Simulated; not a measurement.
# CHN (singlet): correlated methods under varied settings at distance N1–C2 = 1.055 Å, part 2 of 2

Gaussian basis; the settings change from run to run.

## 7. BCCD on UHF/def2-mTZVP

Input file in.yaml:

```yaml
crystal:
  periodic: [false, false, false]
  atoms:
    - {symbol: N, position_ang: [0.000000, 0.000000, 0.019337]}
    - {symbol: C, position_ang: [0.000000, 0.000000, -1.035663]}
    - {symbol: H, position_ang: [0.000000, 0.000000, 1.016326]}
basis:
  gaussian: {orbitals: def2-mTZVP}
magnetization: {spin_polarized: true, initial_magnetization: 0}
correlation: {method: bccd, electrons: outside_noble_gas}
```

The run is started by

```console
dft run in.yaml --threads 1 --pin off --events-out ev --progress --plain --max-ram 2393MiB
```

Standard output:

```text
Functional definition: HF
  name "HF"
  cite "Fock, Z. Phys. 61, 126 (1930) doi:10.1007/BF01340294"
  parent pbe
  exchange = exact_x
  correlation = 0
365 factors; integrals over basis functions are off by at most 7.1e-4 eV
mean field evaluation 1: about -2525.6657 eV, gradient 1.8e1 eV
mean field evaluation 2: about -2525.6709 eV, gradient 1.8e1 eV
mean field evaluation 4: about -2526.8947 eV, gradient 1.7e0 eV
mean field evaluation 8: about -2526.9089 eV, gradient 7.8e-5 eV
mean field evaluation 16: about -2526.9045 eV, gradient 6.2e-2 eV
mean field -2526.90894662 eV, -92.8621909880 hartree, gradient 1.2e-6 eV, S^2 0.000000; 0 other end points of the search recorded, 0 dependent functions left out
2 core orbitals not correlated: weight in the atoms' cores, before any rotation towards them, 1.000 or more for the frozen orbitals, at most 0.000 for the correlated occupied ones
reference -2526.90894662 eV, -92.8621909880 hartree; 5, 5 occupied and 34, 34 virtual orbitals, 365 factors
second order -7.30591405 eV of doubles, -0.00000000 eV of singles
cycle   1  -7.40861769 eV  change   -1.0e-1 eV  update   6.3e-2
cycle   2  -7.60430988 eV  change   -2.0e-1 eV  update   2.0e-2
cycle   3  -7.65196129 eV  change   -4.8e-2 eV  update   1.0e-2
cycle   4  -7.65126163 eV  change    7.0e-4 eV  update   3.0e-3
cycle   5  -7.65039630 eV  change    8.7e-4 eV  update   1.1e-3
cycle   6  -7.65020799 eV  change    1.9e-4 eV  update   3.2e-4
cycle   7  -7.65009150 eV  change    1.2e-4 eV  update   1.2e-4
cycle   8  -7.65007153 eV  change    2.0e-5 eV  update   3.2e-5
cycle   9  -7.65006644 eV  change    5.1e-6 eV  update   7.2e-6
Total energy: -2534.55901306 eV, -93.1433257443 hartree
```

Run time: 0.63 s. Hardware: 1 thread of Arm Neoverse V2, shared host.

From the report: ⟨S²⟩ of the determinant 0.000 (pure singlet: 0.00); correlation -7.6501 eV; largest double amplitude 0.05.

## 8. CCSDT(Q) on RHF/STO-3G

Input file in.yaml:

```yaml
crystal:
  periodic: [false, false, false]
  atoms:
    - {symbol: N, position_ang: [0.000000, 0.000000, 0.019337]}
    - {symbol: C, position_ang: [0.000000, 0.000000, -1.035663]}
    - {symbol: H, position_ang: [0.000000, 0.000000, 1.016326]}
basis:
  gaussian: {orbitals: STO-3G}
magnetization: {spin_polarized: false}
correlation: {method: ccsdt_q, electrons: outside_noble_gas}
scf: {lower_state_search: light}
output: {forces: true}
```

Same command.

Standard output:

```text
Functional definition: HF
  name "HF"
  cite "Fock, Z. Phys. 61, 126 (1930) doi:10.1007/BF01340294"
  parent pbe
  exchange = exact_x
  correlation = 0
168 factors; integrals over basis functions are off by at most 2.1e-8 eV
mean field evaluation 1: about -2492.2592 eV, gradient 8.8e0 eV
mean field evaluation 2: about -2492.2687 eV, gradient 8.8e0 eV
mean field evaluation 4: about -2492.5138 eV, gradient 1.0e0 eV
mean field evaluation 8: about -2492.5178 eV, gradient 2.8e-7 eV
mean field -2492.51781576 eV, -91.5983402399 hartree, gradient 6.6e-6 eV, S^2 0.000000; 0 other end points of the search recorded, 0 dependent functions left out
2 core orbitals not correlated: weight in the atoms' cores, before any rotation towards them, 1.000 or more for the frozen orbitals, at most 0.000 for the correlated occupied ones
reference -2492.51781576 eV, -91.5983402399 hartree; 5, 5 occupied and 4, 4 virtual orbitals, 168 factors
second order -2.90262827 eV of doubles, -0.00000000 eV of singles
cycle   1  -3.07211390 eV  change   -1.7e-1 eV  update   7.1e-2
cycle   2  -3.26862990 eV  change   -2.0e-1 eV  update   2.8e-2
cycle   3  -3.37765568 eV  change   -1.1e-1 eV  update   1.1e-2
cycle   4  -3.38052391 eV  change   -2.9e-3 eV  update   2.2e-3
cycle   5  -3.37979077 eV  change    7.3e-4 eV  update   5.4e-4
cycle   6  -3.37955033 eV  change    2.4e-4 eV  update   2.5e-4
cycle   7  -3.37957332 eV  change   -2.3e-5 eV  update   8.7e-5
cycle   8  -3.37956285 eV  change    1.0e-5 eV  update   3.5e-5
cycle   9  -3.37955749 eV  change    5.4e-6 eV  update   9.2e-6
cycle  10  -3.37955923 eV  change   -1.7e-6 eV  update   2.2e-6
cycle  11  -3.37956111 eV  change   -1.9e-6 eV  update   4.9e-7
cycle  12  -3.37956108 eV  change    2.7e-8 eV  update   1.4e-7
perturbative correction 0.00072742 eV, 0.0000267322 hartree
the calculation of the forces begins
mean field evaluation 16: about -2492.5113 eV, gradient 1.4e-1 eV
Total energy: -2495.89664942 eV, -91.7225100867 hartree
Atom 0 at     0.000000     0.000000     0.019337 Å, force    -0.000000    -0.000000    26.910570 eV/Å
Atom 1 at     0.000000     0.000000    -1.035663 Å, force     0.000000     0.000000   -28.933980 eV/Å
Atom 2 at     0.000000     0.000000     1.016326 Å, force    -0.000000     0.000000     2.023410 eV/Å
Dipole moment:     0.000000    -0.000000     0.628827 e Å
```

Run time: 2.1 s. Hardware: 1 thread of Arm Neoverse V2, shared host.

From the report: correlation -3.3788 eV; T1 0.011; largest double amplitude 0.10.

## 9. MRCISD+Q(relaxed)(4,2)/cc-pVDZ

Input file in.yaml:

```yaml
crystal:
  periodic: [false, false, false]
  atoms:
    - {symbol: N, position_ang: [0.000000, 0.000000, 0.019337]}
    - {symbol: C, position_ang: [0.000000, 0.000000, -1.035663]}
    - {symbol: H, position_ang: [0.000000, 0.000000, 1.016326]}
basis:
  gaussian: {orbitals: cc-pVDZ}
correlation: {method: fic_mrcisd_q_relaxed, electrons: valence, active_space: {window: {electrons: 4, orbitals: 2}}}
```

Launched as before.

Standard output:

```text
Functional definition: HF
  name "HF"
  cite "Fock, Z. Phys. 61, 126 (1930) doi:10.1007/BF01340294"
  parent pbe
  exchange = exact_x
  correlation = 0
315 factors; integrals over basis functions are off by at most 9.7e-4 eV
mean field evaluation 1: about -2525.2638 eV, gradient 2.0e1 eV
mean field evaluation 2: about -2525.2652 eV, gradient 2.0e1 eV
mean field evaluation 4: about -2526.1724 eV, gradient 2.0e0 eV
mean field evaluation 8: about -2526.1822 eV, gradient 5.7e-5 eV
mean field -2526.18222668 eV, -92.8354845228 hartree, gradient 1.7e-6 eV, S^2 0.000000; 0 other end points of the search recorded, 0 dependent functions left out
reference -2526.18222668 eV, -92.8354845228 hartree; 7, 7 occupied and 26, 26 virtual orbitals, 315 factors
state -2526.18222668 eV, -92.8354845228 hartree
contracted CI cycle   1: correlation 0.00000000 eV, 0.0000000000 hartree, residual 2.59e1 eV
contracted CI cycle   2: correlation -6.65339516 eV, -0.2445077624 hartree, residual 4.20e0 eV
contracted CI cycle   3: correlation -6.90599437 eV, -0.2537906120 hartree, residual 1.21e0 eV
contracted CI cycle   4: correlation -6.92778762 eV, -0.2545914992 hartree, residual 3.81e-1 eV
contracted CI cycle   5: correlation -6.93002982 eV, -0.2546738985 hartree, residual 1.16e-1 eV
contracted CI cycle   6: correlation -6.93023775 eV, -0.2546815398 hartree, residual 3.12e-2 eV
contracted CI cycle   7: correlation -6.93025213 eV, -0.2546820685 hartree, residual 7.30e-3 eV
contracted CI cycle   8: correlation -6.93025297 eV, -0.2546820991 hartree, residual 2.14e-3 eV
contracted CI cycle   9: correlation -6.93025304 eV, -0.2546821016 hartree, residual 6.14e-4 eV
state -2526.18222668 eV, -92.8354845228 hartree; corrected -2533.72822366 eV, -93.1127947967 hartree
WARN: 2 active orbitals are nearly empty or full. The corrections depend on them more than the energy does, and are more stable in an active space without them
Total energy: -2533.72822366 eV, -93.1127947967 hartree
```

Run time: 0.42 s. Hardware: 1 thread of Arm Neoverse V2, shared host.

From the report: 1 determinant; active occupations 2.00, 2.00. The report marks this result as in doubt.

## 10. CISD/def2-SVP

Input file in.yaml:

```yaml
crystal:
  periodic: [false, false, false]
  atoms:
    - {symbol: N, position_ang: [0.000000, 0.000000, 0.019337]}
    - {symbol: C, position_ang: [0.000000, 0.000000, -1.035663]}
    - {symbol: H, position_ang: [0.000000, 0.000000, 1.016326]}
basis:
  gaussian: {orbitals: def2-SVP}
correlation: {active_space: {ras: {orbitals: [7, 0, 26], electrons: 14, max_holes: 2, max_particles: 2}, fixed_orbitals: true}}
```

Launched as before.

Standard output:

```text
Functional definition: HF
  name "HF"
  cite "Fock, Z. Phys. 61, 126 (1930) doi:10.1007/BF01340294"
  parent pbe
  exchange = exact_x
  correlation = 0
341 factors; integrals over basis functions are off by at most 1.2e-3 eV
mean field evaluation 1: about -2523.0973 eV, gradient 2.0e1 eV
mean field evaluation 2: about -2523.0994 eV, gradient 2.0e1 eV
mean field evaluation 4: about -2524.0409 eV, gradient 1.9e0 eV
mean field evaluation 8: about -2524.0502 eV, gradient 6.0e-5 eV
mean field -2524.05023316 eV, -92.7571352059 hartree, gradient 1.8e-6 eV, S^2 0.000000; 0 other end points of the search recorded, 0 dependent functions left out
reference -2524.05023316 eV, -92.7571352059 hartree; 7, 7 occupied and 26, 26 virtual orbitals, 341 factors
state -2531.15134800 eV, -93.0180963629 hartree
Total energy: -2531.15134800 eV, -93.0180963629 hartree
```

Run time: 0.72 s. Hardware: 1 thread of Arm Neoverse V2, shared host.

From the report: 13,425 determinants.

## 11. All runs side by side

Where basis and cores are those of an earlier FCI/6-31G run (-2529.8401 eV), and the state is the same kind, the miss against it is given. † marks a result that the program doubts.

```tsv
level	correlated	functions	energy (eV)	from FCI (meV)	time
BCCD on RHF/6-31G	outside noble gas	20	-2529.6419	198.2	0.15 s
CCSDT(Q) on UHF/STO-3G	outside noble gas	11	-2495.8966		3.2 s
CCSDT(Q)/6-31G (on r2SCAN orbitals)	outside noble gas	20	-2529.8165	23.6	3.6 s
CISD/def2-SVP	valence	33	-2531.0182		0.9 s
CASSCF(4,4)/STO-3G (excited root 1 of an average)		11	-2482.6832		0.09 s
BCCD on UHF/def2-mTZVP	outside noble gas	41	-2534.5590		0.63 s
CCSDT(Q) on RHF/STO-3G	outside noble gas	11	-2495.8966		2.1 s
MRCISD+Q(relaxed)(4,2)/cc-pVDZ †	valence	33	-2533.7282		0.42 s
CISD/def2-SVP	all	33	-2531.1513		0.72 s
```

## 12. What came out

The summary covers parts 1 to 2.

| quantity | value |
| --- | --- |
| runs | 9 |
| quickest | CASSCF(4,4)/STO-3G (excited root 1 of an average), 0.09 s |
| slowest | CCSDT(Q)/6-31G (on r2SCAN orbitals), 3.6 s |

What this shows: Total energies in different bases, with other cores or another treatment of relativity can't be set against each other. CCSDT(Q)/6-31G (on r2SCAN orbitals) took 40 times as long as CASSCF(4,4)/STO-3G (excited root 1 of an average); the jobs differ in more than the method. Among the correlated runs with a miss given, it spans +24 to +198 meV. Cores frozen from Kohn-Sham orbitals shift the total energy.
